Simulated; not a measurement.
# C2HFO: a spread of methods and bases

Aim: run C2HFO under a spread of inputs, and see what each costs and gives.

Program: an electronic-structure code, Gaussian basis. Level of theory: the settings change from run to run. These are calculated values, not measurements.

## (1) The molecule

The structure was relaxed beforehand with PBE0-D4 in a triple-zeta def2 set.

5 atoms, charge 0, spin multiplicity 1.

Atoms are counted from 1 here; the program's logs count them from 0.

Bond lengths: F1–C2 1.315 Å, C2–C3 1.396 Å, C2–O4 1.206 Å, C3–H5 1.096 Å. Angles: F1–C2–C3 125.3°, F1–C2–O4 124.3°, C3–C2–O4 109.9°, C2–C3–H5 113.1°.

Geometry (Å):

```
F    -0.4277   -0.6778    1.4217
C    -0.1592   -0.3887    0.1672
C    -0.1795    0.8921   -0.3877
O    -0.0053   -1.2102   -0.7021
H     0.8216    1.3109   -0.5406
```

## (2) wB97X/def2-mTZVPP

Set apart from the defaults: charge -1, multiplicity 2, a point charge of 2.00 e beside it.

Contents of in.yaml:

```yaml
crystal:
  periodic: [false, false, false]
  atoms:
    - {symbol: F, position_ang: [-0.427730, -0.677786, 1.421714]}
    - {symbol: C, position_ang: [-0.159175, -0.388654, 0.167180]}
    - {symbol: C, position_ang: [-0.179499, 0.892079, -0.387670]}
    - {symbol: O, position_ang: [-0.005279, -1.210173, -0.702146]}
    - {symbol: H, position_ang: [0.821584, 1.310934, -0.540578]}
basis:
  gaussian: {orbitals: def2-mTZVPP, point_charges: [{charge: 2.00, position_ang: [5.168, 0.617, 0.583]}]}
total_charge: -1
magnetization: {spin_polarized: true, initial_magnetization: 1}
hamiltonian: {xc: {name: wB97X}}
```

Started as:

```sh
> dft run in.yaml --threads 2 --pin off --events-out ev --progress --plain --max-ram 4352MiB
```

What it wrote:

```text
Functional definition: wB97X
  name "wB97X"
  cite "Chai & Head-Gordon, J. Chem. Phys. 128, 084106 (2008) doi:10.1063/1.2834918"
  cite "Becke, J. Chem. Phys. 107, 8554 (1997) doi:10.1063/1.475007"
  parameter omega = 0.3/bohr
  parameter cx = 0.157706
  parameter cx1 = 0.726479
  parameter cx2 = 1.04760
  parameter cx3 = -5.70635
  parameter cx4 = 13.2794
  parameter css1 = -4.33879
  parameter css2 = 18.2308
  parameter css3 = -31.7430
  parameter css4 = 17.2901
  parameter cos1 = 2.37031
  parameter cos2 = -11.3995
  parameter cos3 = 6.58405
  parameter cos4 = -3.78132
  # The coefficients of nought are those of the uniform gas.
  exchange = spin_sum(e_x_unif_sr(omega)*poly(b97_u_x, 1 - cx, cx1, cx2, cx3, cx4)) + cx*exact_x_sr(omega)
      + exact_x_lr(omega)
  correlation = spin_sum(e_c_pw_same_spin*poly(b97_u_same, 1, css1, css2, css3, css4))
      + integral(e_c_pw_opposite_spin*poly(b97_u_opposite, 1, cos1, cos2, cos3, cos4))
729 factors; their error is unknown
194 factors; integrals over basis functions are off by at most 1.2e-5 eV
mean field evaluation 1: about -6852.7237 eV, gradient 3.3e1 eV
mean field evaluation 2: about -6852.5274 eV, gradient 3.8e1 eV
mean field evaluation 4: about -6857.2746 eV, gradient 2.6e0 eV
mean field evaluation 8: about -6857.3153 eV, gradient 1.6e-1 eV
mean field evaluation 16: about -6857.3251 eV, gradient 1.4e-3 eV
mean field -6857.32511978 eV, -252.0020500899 hartree, gradient 5.0e-5 eV, S^2 0.758804; 0 other end points of the search recorded, 0 dependent functions left out
reference -6857.32510109 eV, -252.0020494032 hartree; 16, 15 occupied and 75, 76 virtual orbitals, 729 factors
Total energy: -6857.32510109 eV, -252.0020494032 hartree
```

It took 4.4 s on 2 threads of Arm Neoverse V1, shared host.

⟨S²⟩ 0.759.

## (3) RPBE/cc-pVDZ

Options: atoms shaken by 0.15 Å.

Contents of in.yaml:

```yaml
crystal:
  periodic: [false, false, false]
  atoms:
    - {symbol: F, position_ang: [-0.281108, -0.532019, 1.214465]}
    - {symbol: C, position_ang: [0.091931, -0.454728, -0.015588]}
    - {symbol: C, position_ang: [-0.335700, 0.820570, -0.630225]}
    - {symbol: O, position_ang: [0.080852, -1.163252, -0.593786]}
    - {symbol: H, position_ang: [0.786985, 1.289159, -0.469001]}
basis:
  gaussian: {orbitals: cc-pVDZ}
hamiltonian: {xc: {name: RPBE}}
```

Same command.

What it wrote:

```text
Functional definition: RPBE
  name "RPBE"
  cite "Hammer, Hansen & Nørskov, Phys. Rev. B 59, 7413 (1999) doi:10.1103/PhysRevB.59.7413"
  cite "Perdew, Burke & Ernzerhof, Phys. Rev. Lett. 77, 3865 (1996) doi:10.1103/PhysRevLett.77.3865"
  parameter kappa = 0.804
  parameter beta = 0.06672455060314922
  exchange = rpbe_x(kappa = kappa, mu = beta*pi^2/3)
  correlation = pbe_c(beta = beta)
689 factors; their error is unknown
mean field evaluation 1: about -6836.0225 eV, gradient 5.6e1 eV
mean field evaluation 2: about -6811.5791 eV, gradient 1.2e2 eV
mean field evaluation 4: about -6841.3111 eV, gradient 9.3e0 eV
mean field evaluation 8: about -6841.5504 eV, gradient 1.2e-1 eV
mean field evaluation 16: about -6841.5097 eV, gradient 8.5e-5 eV
mean field -6841.50966429 eV, -251.4208428207 hartree, gradient 2.5e-5 eV, S^2 0.000000; 0 other end points of the search recorded, 0 dependent functions left out
reference -6841.50968048 eV, -251.4208434160 hartree; 15, 15 occupied and 46, 46 virtual orbitals, 689 factors
Total energy: -6841.50968048 eV, -251.4208434160 hartree
```

Run time: 0.55 s. Hardware: 2 threads of Arm Neoverse V1, shared host.

## (4) BLYP/def2-TZVPP

This run has finite nuclei, a point charge of 1.00 e beside it, D3(BJ) with three-body dispersion, high accuracy.

Contents of in.yaml:

```yaml
crystal:
  periodic: [false, false, false]
  atoms:
    - {symbol: F, position_ang: [-0.427730, -0.677786, 1.421714]}
    - {symbol: C, position_ang: [-0.159175, -0.388654, 0.167180]}
    - {symbol: C, position_ang: [-0.179499, 0.892079, -0.387670]}
    - {symbol: O, position_ang: [-0.005279, -1.210173, -0.702146]}
    - {symbol: H, position_ang: [0.821584, 1.310934, -0.540578]}
basis:
  gaussian: {orbitals: def2-TZVPP, nuclear_model: gaussian, point_charges: [{charge: 1.00, position_ang: [4.970, 0.921, -0.200]}]}
hamiltonian: {xc: {name: BLYP}, dispersion: d3bjatm}
accuracy: high
output: {forces: true}
```

Same command.

What it wrote:

```text
Functional definition: BLYP
  name "BLYP"
  cite "Becke, Phys. Rev. A 38, 3098 (1988) doi:10.1103/PhysRevA.38.3098"
  cite "Lee, Yang & Parr, Phys. Rev. B 37, 785 (1988) doi:10.1103/PhysRevB.37.785"
  parameter beta = 0.0042
  parameter a = 0.04918
  parameter b = 0.132
  parameter c = 0.2533
  parameter d = 0.349
  exchange = b88_x(beta = beta)
  correlation = lyp_c(a = a, b = b, c = c, d = d)
2344 factors; integrals over basis functions are off by at most 3.7e-9 eV
mean field evaluation 1: about -6846.8958 eV, gradient 5.4e1 eV
mean field evaluation 2: about -6808.3149 eV, gradient 1.4e2 eV
mean field evaluation 4: about -6851.7953 eV, gradient 1.1e1 eV
mean field evaluation 8: about -6852.0824 eV, gradient 1.4e-1 eV
mean field evaluation 16: about -6852.0782 eV, gradient 3.2e-4 eV
mean field -6852.07824414 eV, -251.8092309665 hartree, gradient 4.3e-8 eV, S^2 0.000000; 0 other end points of the search recorded, 0 dependent functions left out
the calculation of the forces begins
reference -6852.07828738 eV, -251.8092325559 hartree; 15, 15 occupied and 123, 123 virtual orbitals, 2344 factors
Total energy: -6852.21502368 eV, -251.8142575221 hartree
Atom 0 at    -0.427730    -0.677786     1.421714 Å, force    -0.255283    -0.299835     1.135012 eV/Å
Atom 1 at    -0.159175    -0.388654     0.167180 Å, force    -0.112941     1.290542     0.402651 eV/Å
Atom 2 at    -0.179499     0.892079    -0.387670 Å, force    -0.079028     0.182048    -0.113198 eV/Å
Atom 3 at    -0.005279    -1.210173    -0.702146 Å, force     0.312222    -1.320423    -1.367403 eV/Å
Atom 4 at     0.821584     1.310934    -0.540578 Å, force     0.077791     0.170609    -0.043807 eV/Å
Dipole moment:     0.145959     0.180740     0.192901 e Å
```

Run time: 6 s. Hardware: 2 threads of Arm Neoverse V1, shared host; peak memory 0.38 GiB.

Largest force 1.926 eV/Å, dipole 1.45 D.

## (5) B97M-V/6-31G

Options: multiplicity 3.

Edit in.yaml of step 4 so:

```diff
@@ -9,5 +9,4 @@
 basis:
-  gaussian: {orbitals: def2-TZVPP, nuclear_model: gaussian, point_charges: [{charge: 1.00, position_ang: [4.970, 0.921, -0.200]}]}
-hamiltonian: {xc: {name: BLYP}, dispersion: d3bjatm}
-accuracy: high
-output: {forces: true}
+  gaussian: {orbitals: 6-31G}
+magnetization: {spin_polarized: true, initial_magnetization: 2}
+hamiltonian: {xc: {name: B97M-V}}
```

Launched as before.

What it wrote:

```text
Functional definition: B97M-V
  name "B97M-V"
  cite "Mardirossian & Head-Gordon, J. Chem. Phys. 142, 074111 (2015) doi:10.1063/1.4907719"
  cite "Becke, J. Chem. Phys. 107, 8554 (1997) doi:10.1063/1.475007"
  cite "Vydrov & Van Voorhis, J. Chem. Phys. 133, 244103 (2010) doi:10.1063/1.3521275"
  # Of w^i u^j: cxij and so on, Table III.
  parameter cx00 = 1.000
  parameter cx01 = 1.308
  parameter cx02 = 1.901
  parameter cx10 = 0.416
  parameter cx11 = 3.070
  parameter css00 = 1.000
  parameter css02 = -1.855
  parameter css10 = -5.668
  parameter css32 = -20.497
  parameter css42 = -20.364
  parameter cos00 = 1.000
  parameter cos01 = 1.573
  parameter cos03 = -6.298
  parameter cos10 = 2.535
  parameter cos32 = -6.427
  parameter b = 6.0
  parameter c = 0.01
  gx(w, u) = cx00 + cx01*u + cx02*u^2 + (cx10 + cx11*u)*w
  gss(w, u) = css00 + css02*u^2 + css10*w + (css32*w^3 + css42*w^4)*u^2
  gos(w, u) = cos00 + cos01*u + cos03*u^3 + cos10*w + cos32*w^3*u^2
  exchange = spin_sum(e_x_unif_s*gx(b97_w, b97_u_x))
  correlation = spin_sum(e_c_pw_mod_same_spin*gss(b97_w, b97_u_same))
      + integral(e_c_pw_mod_opposite_spin*gos(b97_w_opposite, b97_u_opposite)) + vv10(b, c)
436 factors; integrals over basis functions are off by at most 2.5e-4 eV
mean field evaluation 1: about -6842.1882 eV, gradient 3.0e1 eV
mean field evaluation 2: about -6822.1296 eV, gradient 7.4e1 eV
mean field evaluation 4: about -6845.6173 eV, gradient 3.5e0 eV
mean field evaluation 8: about -6845.6578 eV, gradient 1.8e-1 eV
mean field evaluation 16: about -6845.6582 eV, gradient 4.5e-5 eV
mean field -6845.65817921 eV, -251.5732979320 hartree, gradient 4.5e-5 eV, S^2 2.015582; 0 other end points of the search recorded, 0 dependent functions left out
reference -6845.65820151 eV, -251.5732987517 hartree; 16, 14 occupied and 22, 24 virtual orbitals, 436 factors
Total energy: -6845.65820151 eV, -251.5732987517 hartree
```

It took 2.6 s on 2 threads of Arm Neoverse V1, shared host.

⟨S²⟩ 2.016.

## (6) revPBE/cc-pVDZ

This run has charge +1, multiplicity 2, relativity set to none, the search for lower states set to full.

Edit in.yaml of step 5 so:

```diff
@@ -9,4 +9,6 @@
 basis:
-  gaussian: {orbitals: 6-31G}
-magnetization: {spin_polarized: true, initial_magnetization: 2}
-hamiltonian: {xc: {name: B97M-V}}
+  gaussian: {orbitals: cc-pVDZ}
+total_charge: 1
+magnetization: {spin_polarized: true, initial_magnetization: 1}
+hamiltonian: {xc: {name: revPBE}, pseudopotentials: {relativity: none}}
+scf: {lower_state_search: full}
```

Launched as before.

What it wrote:

```text
Functional definition: revPBE
  name "revPBE"
  cite "Zhang & Yang, Phys. Rev. Lett. 80, 890 (1998) doi:10.1103/PhysRevLett.80.890"
  cite "Perdew, Burke & Ernzerhof, Phys. Rev. Lett. 77, 3865 (1996) doi:10.1103/PhysRevLett.77.3865"
  parameter kappa = 1.245
  parameter beta = 0.06672455060314922
  exchange = pbe_x(kappa = kappa, mu = beta*pi^2/3)
  correlation = pbe_c(beta = beta)
689 factors; their error is unknown
mean field evaluation 1: about -6826.3897 eV, gradient 5.5e1 eV
mean field evaluation 2: about -6692.0016 eV, gradient 1.5e2 eV
mean field evaluation 4: about -6830.1098 eV, gradient 4.7e1 eV
mean field evaluation 8: about -6838.5532 eV, gradient 2.3e-1 eV
mean field evaluation 16: about -6838.5176 eV, gradient 3.5e-3 eV
mean field evaluation 32: about -6814.2549 eV, gradient 4.4e1 eV
mean field evaluation 64: about -6838.3311 eV, gradient 5.7e0 eV
mean field evaluation 96: about -6838.2257 eV, gradient 7.7e0 eV
mean field evaluation 128: about -6838.5176 eV, gradient 2.0e-2 eV
mean field -6838.51762254 eV, -251.3108873145 hartree, gradient 4.3e-5 eV, S^2 0.786441; 6 other end points of the search recorded, 0 dependent functions left out
reference -6838.51764472 eV, -251.3108881299 hartree; 15, 14 occupied and 46, 47 virtual orbitals, 689 factors
Total energy: -6838.51764472 eV, -251.3108881299 hartree
```

It took 3.2 s on 2 threads of Arm Neoverse V1, shared host.

⟨S²⟩ 0.786.

(Part 1 of 2 ends here.)
